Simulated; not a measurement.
# AlF (singlet): trial inputs and their diagnosis

2 inputs are run for AlF (singlet) as typed; the log has to tell whether the result can be used and what must change.

Method: the settings change from run to run; program: unnamed code, Gaussian basis.

24 further runs of the same task are left out: 10 for a known fault of the program, 4 that didn't finish, 10 set aside as unsound or not needed. Runs told in other sessions of the task aren't counted.

## 1. The system

The geometry is a PBE0/def2-TZVPD stationary point (not a proven minimum) of the parent state, kept for this charge and spin.

2 atoms, charge 0, spin multiplicity 1.

Atoms are counted from 1 here; the program's logs count them from 0.

Bond lengths: Al1–F2 1.734 Å.

## 2. Input 1

in.yaml reads:

```yaml
crystal:
  periodic: [false, false, false]
  atoms:
    - {symbol: Al, position_ang: [0.000000, 0.000000, 0.000000]}
    - {symbol: F, position_ang: [0.000000, 0.000000, 1.734200]}
basis:
  gaussian: {orbitals: cc-pVTZ}
magnetization: {spin_polarized: false}
correlation: {method: mp2, frozen_orbitals: {Al: 20}}
```

Command:

```sh
dft run in.yaml --threads 1 --pin off --events-out ev --progress --plain --max-ram 2393MiB
```

The log of the run:

```text
Functional definition: HF
  name "HF"
  cite "Fock, Z. Phys. 61, 126 (1930) doi:10.1007/BF01340294"
  parent pbe
  exchange = exact_x
  correlation = 0
Error: "frozen_orbitals" has no count for F
```

Run time: 0.03 s. Hardware: 1 thread of Intel Xeon 6975P-C, shared host.

Diagnosis: The run was refused. The frozen-orbital counts are incomplete or too large. Cure: leave frozen_orbitals out, or give each element a count that its core has.

## 3. Input 2

in.yaml reads:

```yaml
crystal:
  periodic: [false, false, false]
  atoms:
    - {symbol: Al, position_ang: [0.000000, 0.000000, 0.000000]}
    - {symbol: F, position_ang: [0.000000, 0.000000, 1.734200]}
basis:
  gaussian: {orbitals: aug-cc-pVDZ}
magnetization: {spin_polarized: false}
correlation: {method: afqmc, electrons: valence}
output: {forces: true}
```

Launched as before.

The log of the run:

```text
Error: YAML parse error: error: line 9 column 23: unknown variant `afqmc`, expected one of mp2, rpa, ccsd, ccsd_t, bccd, bccd_t, ccsdt, ccsdt_q, ccsdt_q_b, ccsdtq, fci, sc_nevpt2, fic_nevpt4_sd, fic_mrcisd_q, fic_mrcisd_q_relaxed
  --> <input>:9:23
   |
 7 |   gaussian: {orbitals: aug-cc-pVDZ}
 8 | magnetization: {spin_polarized: false}
 9 | correlation: {method: afqmc, electrons: valence}
   |                       ^ unknown variant `afqmc`, expected one of mp2, rpa, ccsd, ccsd_t, bccd, bccd_t, ccsdt, ccsdt_q, ccsdt_q_b, ccsdtq, fci, sc_nevpt2, fic_nevpt4_sd, fic_mrcisd_q, fic_mrcisd_q_relaxed
10 | output: {forces: true}
   |
```

It took 0.03 s on 1 thread of Intel Xeon 6975P-C, shared host.

Diagnosis: The run was refused. The method's name isn't one that the program knows. Cure: name one from the list in the message.

## 4. Summary

```csv
input,level,ended,cause,time
1,MP2 on RHF/cc-pVTZ,refused,the frozen-orbital counts are incomplete or too large,0.03 s
2,'afqmc'/aug-cc-pVDZ,refused,the method's name isn't one that the program knows,0.03 s
```

2 refused.
